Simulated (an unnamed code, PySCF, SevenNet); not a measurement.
# Ladder of methods for the bulk modulus of rock-salt MgS

Reference value: 81 GPa (measured, corrected for zero-point motion; as tabulated in Goldzak et al. (2022), arXiv:2208.04865).

| level (code) | value (GPa) | cell (Å³/atom) |
|---|---|---|
| SevenNet-l3i5 (SevenNet) | 72.7 | 17.86 |
| LDA (unnamed code) | (withheld) | 16.87 |
| PBE (unnamed code) | 74.0 | 17.88 |
| Hartree–Fock (PySCF) | 77.5 ± 2 | 18.37 |
| MP2 (PySCF) | 85.5 ± 4 | 17.26 |

Question: What belongs in the gaps?

Answer: 
- LDA (unnamed code), value (GPa): 83.2

Errors against the reference: SevenNet-l3i5 -10.2 %, LDA +2.7 %, PBE -8.6 %, Hartree–Fock -4.3 %, MP2 +5.6 %.

Within 15 %: SevenNet-l3i5, LDA, PBE, Hartree–Fock, MP2. The lowest first-principles rung that does so: DFT without exact exchange (LDA, PBE).

A ± on a computed value is a rough bar: the spread of its extrapolation, a floor set from checks against published values, or a statistical error. Each level is taken at its own relaxed cell. The unnamed code's density-functional and Hartree–Fock values are scalar-relativistic unless marked +SOC, with PAW data made under PBE.

Machine-learned potentials (SevenNet-l3i5) are trained on DFT data, which may include these solids.

Differences are worked out from the printed values.
